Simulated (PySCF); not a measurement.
# CHClF2 (difluorochloromethane): BLYP/6-311+G(d,p)

What is the vertical ionisation energy of CHClF2 (difluorochloromethane) at BLYP/6-311+G**? The job is set up through a Python script.

The calculation is run with PySCF 2.14.0.

2 further runs of the same task are left out: 2 set aside as unsound or not needed. Runs told in other sessions of the task aren't counted.

### 1 The system as given

CHClF2 has 5 atoms, charge 0, and is taken as a singlet. As SMILES, `FC(F)Cl`. Geometry: relaxed at PBE0-D4/def2-TZVP.

Bond lengths: F1–C2 1.334 Å, C2–F3 1.334 Å, C2–Cl4 1.763 Å, C2–H5 1.090 Å. Angles: F1–C2–F3 108.3°, F1–C2–Cl4 109.7°, F3–C2–Cl4 109.7°, F1–C2–H5 110.0°, F3–C2–H5 110.0°, Cl4–C2–H5 109.0°.

### 2 The energy at BLYP/6-311+G(d,p)

Input file calc.py:

```python
from pyscf import gto, dft

molecule = gto.Mole()
molecule.atom = '''
F      0.073510    -1.073553     2.309812
C      0.206736     0.044598     0.053479
F      1.595307    -1.409547    -1.468128
Cl    -2.855376     0.394764    -1.210937
H      1.074498     1.904466     0.237728
'''
molecule.max_memory = 1860
molecule.verbose = 4
molecule.charge = 0
molecule.basis = '6-311+g**'
molecule.unit = 'bohr'
molecule.build()

mf = dft.RKS(molecule)
mf.xc = 'blyp'
mf.grids.level = 5
mf.conv_tol = 1e-10
mf.kernel()
if not mf.converged:
    mf = mf.newton().run(mf.mo_coeff, mf.mo_occ)

e_tot = mf.e_tot
print(f'total energy: {e_tot:.8f} hartree')
```

Run with:

```sh
$ OMP_NUM_THREADS=1 python calc.py
```

Standard output:

```text
PySCF version 2.14.0

[INPUT] num. atoms = 5
[INPUT] num. electrons = 42
[INPUT] charge = 0
[INPUT] spin (= nelec alpha-beta = 2S) = 0
[INPUT] symmetry False subgroup None
[INPUT] Mole.unit = bohr
[INPUT] Symbol           X                Y                Z      unit          X                Y                Z       unit  Magmom
[INPUT]  1 F      0.038899816775  -0.568099782315   1.222299871910 AA    0.073510000000  -1.073553000000   2.309812000000 Bohr   0.0
[INPUT]  2 C      0.109399979877   0.023600245253   0.028299868063 AA    0.206736000000   0.044598000000   0.053479000000 Bohr   0.0
[INPUT]  3 F      0.844200108821  -0.745900150121  -0.776899880314 AA    1.595307000000  -1.409547000000  -1.468128000000 Bohr   0.0
[INPUT]  4 Cl    -1.510999907808   0.208900112492  -0.640800264260 AA   -2.855376000000   0.394764000000  -1.210937000000 Bohr   0.0
[INPUT]  5 H      0.568599854779   1.007800006172   0.125800239998 AA    1.074498000000   1.904466000000   0.237728000000 Bohr   0.0

nuclear repulsion = 168.406745281345
number of shells = 48
number of NR pGTOs = 165
number of NR cGTOs = 102
basis = 6-311+g**
ecp = {}

******** <class 'pyscf.dft.rks.RKS'> ********
method = RKS
initial guess = minao
damping factor = 0
level_shift factor = 0
DIIS = <class 'pyscf.scf.diis.CDIIS'>
diis_start_cycle = 1
diis_space = 8
diis_damp = 0
SCF conv_tol = 1e-10
SCF conv_tol_grad = None
SCF max_cycles = 50
direct_scf = True
direct_scf_tol = 1e-13
XC library pyscf.dft.libxc version 7.0.0
    S. Lehtola, C. Steigemann, M. J.T. Oliveira, and M. A.L. Marques.,  SoftwareX 7, 1–5 (2018)
XC functionals = blyp
    A. D. Becke.,  Phys. Rev. A 38, 3098 (1988)
    C. Lee, W. Yang, and R. G. Parr.,  Phys. Rev. B 37, 785 (1988)
    B. Miehlich, A. Savin, H. Stoll, and H. Preuss.,  Chem. Phys. Lett. 157, 200 (1989)
radial grids:
    Treutler-Ahlrichs [JCP 102, 346 (1995); DOI:10.1063/1.469408] (M4) radial grids

becke partition: Becke, JCP 88, 2547 (1988); DOI:10.1063/1.454033
pruning grids: <function nwchem_prune>
grids dens level: 5
symmetrized grids: False
atomic radii adjust function: <function treutler_atomic_radii_adjust>
small_rho_cutoff = 0
Set gradient conv threshold to 1e-05
Initial guess from minao.
tot grids = 197328
init E= -699.066493924462
  HOMO = -0.321259006777365  LUMO = -0.0215996535563047  gap/eV = 8.15415
cycle= 1 E= -698.55722047094  delta_E= 0.509  |g|= 0.756  |ddm|= 1.93
  HOMO = -0.262389945358983  LUMO = -0.0611768970821772  gap/eV = 5.47529
cycle= 2 E= -698.270655788456  delta_E= 0.287  |g|= 1.55  |ddm|= 1.31
  HOMO = -0.287558993266531  LUMO = -0.0267261330832039  gap/eV = 7.09762
cycle= 3 E= -698.644623388989  delta_E= -0.374  |g|= 0.0667  |ddm|= 0.887
  HOMO = -0.305431367589734  LUMO = -0.0370662862883459  gap/eV = 7.30259
cycle= 4 E= -698.645048763937  delta_E= -0.000425  |g|= 0.0525  |ddm|= 0.11
  HOMO = -0.29785453290309  LUMO = -0.034048163782279  gap/eV = 7.17854
cycle= 5 E= -698.645618908362  delta_E= -0.00057  |g|= 0.0124  |ddm|= 0.0607
  HOMO = -0.297637153500095  LUMO = -0.0330001363471233  gap/eV = 7.20114
cycle= 6 E= -698.645654473698  delta_E= -3.56e-05  |g|= 0.00367  |ddm|= 0.0171
  HOMO = -0.297792388412711  LUMO = -0.03320609159801  gap/eV = 7.19976
cycle= 7 E= -698.64565697779  delta_E= -2.5e-06  |g|= 0.000375  |ddm|= 0.00337
  HOMO = -0.297743290730742  LUMO = -0.0331882465321509  gap/eV = 7.19891
cycle= 8 E= -698.645657007243  delta_E= -2.95e-08  |g|= 6.39e-05  |ddm|= 0.000495
  HOMO = -0.297747024008698  LUMO = -0.0331906891586405  gap/eV = 7.19894
cycle= 9 E= -698.645657008154  delta_E= -9.11e-10  |g|= 2.29e-05  |ddm|= 0.000116
  HOMO = -0.297747985054967  LUMO = -0.0331909764401163  gap/eV = 7.19896
cycle= 10 E= -698.645657008207  delta_E= -5.22e-11  |g|= 1.56e-05  |ddm|= 1.95e-05
  HOMO = -0.297748356678707  LUMO = -0.033191049523847  gap/eV = 7.19897
cycle= 11 E= -698.645657008242  delta_E= -3.57e-11  |g|= 1.36e-06  |ddm|= 1.08e-05
  HOMO = -0.297748090247751  LUMO = -0.0331909674689012  gap/eV = 7.19897
Extra cycle  E= -698.645657008242  delta_E= -2.27e-13  |g|= 2.25e-06  |ddm|= 2.34e-06
converged SCF energy = -698.645657008242
total energy: -698.64565701 hartree
```

It took 14 s on 1 thread of Arm Neoverse V2, shared host; peak memory 0.52 GiB.

### 3 The doublet cation at the same level

Input file run.py:

```python
from pyscf import gto, dft

molecule = gto.Mole()
molecule.atom = '''
F    0.038900  -0.568100   1.222300
C    0.109400   0.023600   0.028300
F    0.844200  -0.745900  -0.776900
Cl  -1.511000   0.208900  -0.640800
H    0.568600   1.007800   0.125800
'''
molecule.spin = 1
molecule.basis = '6-311+g**'
molecule.verbose = 3
molecule.max_memory = 1860
molecule.charge = 1
molecule.build()

mf = dft.UKS(molecule)
mf.xc = 'blyp'
mf.grids.level = 5
mf.conv_tol = 1e-10
mf.kernel()
if not mf.converged:
    mf = mf.newton().run(mf.mo_coeff, mf.mo_occ)

etot = mf.e_tot
print('E = %.10f Eh' % etot)
```

Run with:

```sh
$ OMP_NUM_THREADS=1 python run.py
```

Standard output:

```text
WARN: HOMO -0.321258991238676 >= LUMO -0.321258991238679

WARN: HOMO -0.513261144594629 >= LUMO -0.512646158903392

WARN: HOMO -0.588553876093717 >= LUMO -0.58819011143682

WARN: HOMO -0.587876564238769 >= LUMO -0.587610679331543

WARN: HOMO -0.587466475560047 >= LUMO -0.587210730166485

WARN: HOMO -0.587440323769959 >= LUMO -0.587187047956534

WARN: HOMO -0.587376871364307 >= LUMO -0.587165771096535

WARN: HOMO -0.587395200189763 >= LUMO -0.587190253818215

WARN: HOMO -0.587389725579333 >= LUMO -0.587165092446899

WARN: HOMO -0.587369420443921 >= LUMO -0.587157326644173

WARN: HOMO -0.587345266922258 >= LUMO -0.587130181299387

WARN: HOMO -0.587359133318344 >= LUMO -0.587147144865529

WARN: HOMO -0.587364492257507 >= LUMO -0.587146907026543

WARN: HOMO -0.587366137636347 >= LUMO -0.587144792785663

WARN: HOMO -0.58737475370311 >= LUMO -0.587150535966363

WARN: HOMO -0.587377211963779 >= LUMO -0.587153725567507

WARN: HOMO -0.587376234169179 >= LUMO -0.587152828360317

WARN: HOMO -0.587375645809102 >= LUMO -0.587152322248109

WARN: HOMO -0.587375790381145 >= LUMO -0.587152379634739

WARN: HOMO -0.58737583955855 >= LUMO -0.587152395876134

WARN: HOMO -0.58737615815197 >= LUMO -0.587152626239972

converged SCF energy = -698.200115656913  <S^2> = 0.75174663  2S+1 = 2.0017459
E = -698.2001156569 Eh
```

It took 50 s on 1 thread of Arm Neoverse V2, shared host; peak memory 0.54 GiB.

### 4 What came out

At BLYP/6-311+G**:

```
                                          quantity          value
                      singlet CHClF2: total energy  -698.64566 Eh
                     singlet CHClF2: dipole moment         1.47 D
                       singlet CHClF2: HOMO energy       -8.10 eV
                       singlet CHClF2: LUMO energy       -0.90 eV
                     singlet CHClF2: HOMO–LUMO gap        7.20 eV
                      doublet cation: total energy  -698.20012 Eh
doublet cation: HOMO energy (highest over α and β)      -15.98 eV
 doublet cation: LUMO energy (lowest over α and β)      -15.98 eV
                              doublet cation: ⟨S²⟩          0.752
vertical ionisation energy (to the doublet cation)      12.124 eV
```

In words: The vertical ionisation energy comes to 12.12 eV (1170 kJ/mol). −ε(HOMO) before ionisation, 8.10 eV, is 4.02 eV below this ionisation energy. Mulliken charges (singlet CHClF2) run from -0.27 on C2 to +0.21 on H5; in a basis this large or diffuse they mean little.
